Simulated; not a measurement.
# Property card for Sb$_{2}$Pt

Sb$_{2}$Pt:
```yaml
crystal:
  lattice:
    - [6.46196, 0.00000, 0.00000]
    - [0.00000, 6.46196, 0.00000]
    - [0.00000, 0.00000, 6.46196]
  atoms:
    - { symbol: Sb, position: [0.37460, 0.12540, 0.87460] }
    - { symbol: Sb, position: [0.62540, 0.87460, 0.12540] }
    - { symbol: Sb, position: [0.12540, 0.87460, 0.37460] }
    - { symbol: Sb, position: [0.87460, 0.12540, 0.62540] }
    - { symbol: Sb, position: [0.87460, 0.37460, 0.12540] }
    - { symbol: Sb, position: [0.12540, 0.62540, 0.87460] }
    - { symbol: Sb, position: [0.62540, 0.62540, 0.62540] }
    - { symbol: Sb, position: [0.37460, 0.37460, 0.37460] }
    - { symbol: Pt, position: [0.00000, 0.50000, 0.50000] }
    - { symbol: Pt, position: [0.50000, 0.50000, 0.00000] }
    - { symbol: Pt, position: [0.50000, 0.00000, 0.50000] }
    - { symbol: Pt, position: [0.00000, 0.00000, 0.00000] }
```

Space group Pa-3 (No. 205); conventional cell a = b = c = 6.4620 Å, α = β = γ = 90.00°.

Method: PBEsol (plane waves, PAW). The cell and atoms are relaxed at this level. Other levels are named where they apply.

Cell and energy:

```
Quantity                                                      Result
-----------------------------------------------------  -------------
Volume per atom                                             22.49 Å³
Density                                                  10.80 g/cm³
Formation energy from the elements (no fitted shifts)  -0.50 eV/atom
```

Electronic structure:

```
Item                                                                        Result
------------------------------------  --------------------------------------------
Electronic character                                             metallic (no gap)
Density of states at the Fermi level  0.03 states/eV per atom (mean over ±0.08 eV)
Gap with spin–orbit coupling                                       none (metallic)
```

Mechanics:

```
Quantity                                                                      Result
--------------------------------------------  --------------------------------------
Bulk modulus (Birch–Murnaghan fit)                                           120 GPa
Pressure derivative B′                                                           5.2
Elastic constants (relaxed ions, GPa)              C11 = 234, C12 = 63.5, C44 = 48.6
Mechanical stability                          stable (all eigenvalues of C positive)
Hill bulk and shear moduli                                          120 and 61.0 GPa
Young's modulus                                                              157 GPa
Poisson's ratio                                                                 0.28
Debye temperature from the elastic constants                                   280 K
```

Measured values beside these (the calculation is for a static lattice, so differences also hold thermal and zero-point effects unless the basis says static lattice):

| quantity | measured | PBEsol | basis and source |
|---|---|---|---|
| gap (eV) | 0.11 | 0.00 (0.00 with spin–orbit coupling) | 0 K or low temperature; as given in Y. Saeed, N. Singh, D. Parker et al., Journal of Applied Physics (2013), arXiv:1402.4256 |
| a (Å) | 6.440 | 6.462 | temperature not stated; as given in Y. Saeed, N. Singh, D. Parker et al., Journal of Applied Physics (2013), arXiv:1402.4256 |

The PBEsol relaxation kept the symmetry of its start. The run is not spin-polarised. As this level gives no gap, shear constants depend on the k-mesh and smearing (Fermi–Dirac, 0.1 eV here). The references are the lowest solids computed at this level, not always the standard phases. Scalar-relativistic: spin–orbit coupling is off unless named, which matters more the heavier the elements.

Potentials: the later of the program's two PAW sets.
